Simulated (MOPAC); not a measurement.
# C3H7Cl (2-chloropropane) at PM6-ORG

We compute a geometry optimisation of C3H7Cl (2-chloropropane). 

Program for the calculation: MOPAC 23.2.5.

3 further runs of the same task are left out: 3 set aside as unsound or not needed.

**Measured values to compare with.**

NIST CCCBDB quotes, for the gas: dipole moment 2.17 D.

From CRC Handbook of Chemistry and Physics, for the gas at 298.15 K: heat of formation -34.6 kcal/mol.

The runs below are set against these values where they give the same quantity.

**1. Starting point**

C3H7Cl: 11 atoms, total charge 0, spin state singlet. SMILES: `CC(C)Cl`. All atoms were displaced at random from a relaxed shape. The run starts from this shape.

Bond lengths: C1–C2 1.504 Å, C2–C3 1.507 Å, C2–Cl4 1.788 Å, C1–H5 1.085 Å, C1–H6 1.096 Å, C1–H7 1.083 Å, C2–H8 1.103 Å, C3–H9 1.090 Å, C3–H10 1.102 Å, C3–H11 1.094 Å. Some angles: C1–C2–C3 113.6°, C1–C2–Cl4 108.7°, C3–C2–Cl4 107.8°, C1–C2–H8 110.6°, C3–C2–H8 110.8°, Cl4–C2–H8 104.9°, C2–C1–H5 111.8°, C2–C1–H6 109.9°, C2–C1–H7 109.5°, C2–C3–H9 109.2°.

**2. A structure relaxation at PM6-ORG**

Contents of job.mop:

```
CYCLES=300 GRADIENTS CHARGE=0 MULLIK DISP GNORM=0.01 PM6-ORG AUX(PRECISION=6) T=10M THREADS=1
optimise of C3H7Cl
CC(C)Cl
C     -0.497600 +1     0.960693 +1    -0.701912 +1
C     -0.004048 +1    -0.423038 +1    -0.379462 +1
C      0.637074 +1    -0.532569 +1     0.979635 +1
Cl    -1.390693 +1    -1.550466 +1    -0.423408 +1
H     -0.978790 +1     1.000122 +1    -1.674078 +1
H     -1.200257 +1     1.295269 +1     0.069504 +1
H      0.336281 +1     1.651040 +1    -0.702103 +1
H      0.680040 +1    -0.783558 +1    -1.165403 +1
H      1.514576 +1     0.112605 +1     1.015710 +1
H     -0.062339 +1    -0.211284 +1     1.768430 +1
H      0.982192 +1    -1.548303 +1     1.191922 +1
```

On the command line:

```bash
$ mopac job.mop
```

job.out:

```text
MOPAC v23.2.5
PM6-ORG CALCULATION RESULTS
[...]
 *  GNORM      - EXIT WHEN GRADIENT NORM DROPS BELOW 0.010
[...]
           Empirical Formula: C3 H7 Cl  =    11 atoms
      MOLECULAR POINT GROUP   :   Cs
[...]
 CYCLE:     1 TIME:   0.016 TIME LEFT: 10.00M  GRAD.:    33.138 HEAT: -33.60288
[...]
 CYCLE:    46 TIME:   0.004 TIME LEFT:  9.99M  GRAD.:     0.009 HEAT: -34.78862
[...]
     SCF FIELD WAS ACHIEVED
[...]
                              SUM =        -34.78862 KCAL/MOL = FINAL HEAT OF FORMATION
          TOTAL ENERGY            =       -732.94126 EV
          ELECTRONIC ENERGY       =      -2487.80503 EV
          CORE-CORE REPULSION     =       1754.86377 EV
          COSMO AREA              =        114.68 SQUARE ANGSTROMS
          COSMO VOLUME            =        102.79 CUBIC ANGSTROMS
          GRADIENT NORM           =          0.00945          =       0.00285 PER ATOM
          IONIZATION POTENTIAL    =         10.708879 EV
          HOMO LUMO ENERGIES (EV) =        -10.709  0.746
          NO. OF FILLED LEVELS    =         13
          MOLECULAR WEIGHT        =         78.5413         POINT GROUP:  Cs
[...]
                             CARTESIAN COORDINATES
   1    C       -0.503352027     0.970892540    -0.702801211
   2    C        0.022058790    -0.417387381    -0.385261331
   3    C        0.651098751    -0.534217738     0.991295412
   4   Cl       -1.409110225    -1.563269161    -0.428024179
   5    H       -0.996656937     1.007151448    -1.682148089
   6    H       -1.228224507     1.328010857     0.040593777
   7    H        0.319512124     1.696851258    -0.731366181
   8    H        0.685544625    -0.801069473    -1.178448393
   9    H        1.543453239     0.101113479     1.062075048
  10    H       -0.032077864    -0.228208666     1.794575952
  11    H        0.970701492    -1.561048573     1.208914507
           Empirical Formula: C3 H7 Cl  =    11 atoms
[...]
              NET ATOMIC CHARGES AND DIPOLE CONTRIBUTIONS
  ATOM NO.   TYPE          CHARGE      No. of ELECS.   s-Pop       p-Pop       d-Pop
    1          C          -0.192523        4.1925     0.98541     3.20711
    2          C           0.151427        3.8486     1.04268     2.80589
    3          C          -0.192501        4.1925     0.98543     3.20707
    4         Cl          -0.264413        7.2644     1.97225     5.28316     0.00900
    5          H           0.074736        0.9253     0.92526
    6          H           0.075598        0.9244     0.92440
    7          H           0.067320        0.9327     0.93268
    8          H           0.062696        0.9373     0.93730
    9          H           0.067310        0.9327     0.93269
   10          H           0.075566        0.9244     0.92443
   11          H           0.074784        0.9252     0.92522
 DIPOLE           X         Y         Z       TOTAL
 POINT-CHG.     2.011     1.818     0.245     2.722
 HYBRID         0.137     0.150     0.039     0.207
 SUM            2.148     1.968     0.285     2.927
[...]
 * JOB ENDED NORMALLY *
[...]
```

Wall time 0.4 s (1 thread of Intel Xeon Platinum 8259CL at 2.50GHz (Skylake/Cascade Lake), shared host).

The path in brief:

```csv
step,energy from the first frame kept (eV),largest force (eV/Å)
0,0.0000,0.7675
2,-0.0391,0.4778
4,-0.0459,0.2526
6,-0.0490,0.1679
8,-0.0500,0.0826
10,-0.0507,0.0446
12,-0.0510,0.0338
14,-0.0513,0.0277
16,-0.0513,0.0079
18,-0.0514,0.0051
20,-0.0514,0.0039
22,-0.0514,0.0027
24,-0.0514,0.0022
26,-0.0514,0.0032
28,-0.0514,0.0061
30,-0.0514,0.0080
32,-0.0514,0.0037
34,-0.0514,0.0036
36,-0.0512,0.0171
38,-0.0514,0.0015
40,-0.0514,0.0018
42,-0.0514,0.0004
44,-0.0514,0.0003
45,-0.0514,0.0002
```

After the run. Bond lengths: C1–C2 1.518 Å, C2–C3 1.518 Å, C2–Cl4 1.834 Å, C1–H5 1.097 Å, C1–H6 1.098 Å, C1–H7 1.098 Å, C2–H8 1.103 Å, C3–H9 1.098 Å, C3–H10 1.098 Å, C3–H11 1.097 Å. Some angles: C1–C2–C3 113.8°, C1–C2–Cl4 107.2°, C3–C2–Cl4 107.2°, C1–C2–H8 112.1°, C3–C2–H8 112.1°, Cl4–C2–H8 103.6°, C2–C1–H5 111.9°, C2–C1–H6 112.6°, C2–C1–H7 110.5°, C2–C3–H9 110.5°.

**3. Summary of results**

Level: PM6-ORG.

```
               quantity           value
total energy at the end    -26.93509 Eh
          dipole moment          2.93 D
            HOMO energy       -10.71 eV
            LUMO energy         0.75 eV
          HOMO–LUMO gap        11.46 eV
      dispersion energy   -79.35 kJ/mol
      heat of formation  -34.8 kcal/mol
```

What this shows: At the final geometry: Bond lengths: C1–C2 1.518 Å, C2–C3 1.518 Å, C2–Cl4 1.834 Å, C1–H5 1.097 Å, C1–H6 1.098 Å, C1–H7 1.098 Å, C2–H8 1.103 Å, C3–H9 1.098 Å, C3–H10 1.098 Å, C3–H11 1.097 Å. Some angles: C1–C2–C3 113.8°, C1–C2–Cl4 107.2°, C3–C2–Cl4 107.2°, C1–C2–H8 112.1°, C3–C2–H8 112.1°, Cl4–C2–H8 103.6°, C2–C1–H5 111.9°, C2–C1–H6 112.6°, C2–C1–H7 110.5°, C2–C3–H9 110.5°. The optimisation took 45 steps and changed the energy by -0.051 eV. The measured dipole moment is 2.17 D (NIST CCCBDB); the computed value is 0.76 D (35 %) too high. The measured heat of formation at 298 K is -34.6 kcal/mol (CRC Handbook of Chemistry and Physics); the method is off by -0.2 kcal/mol.
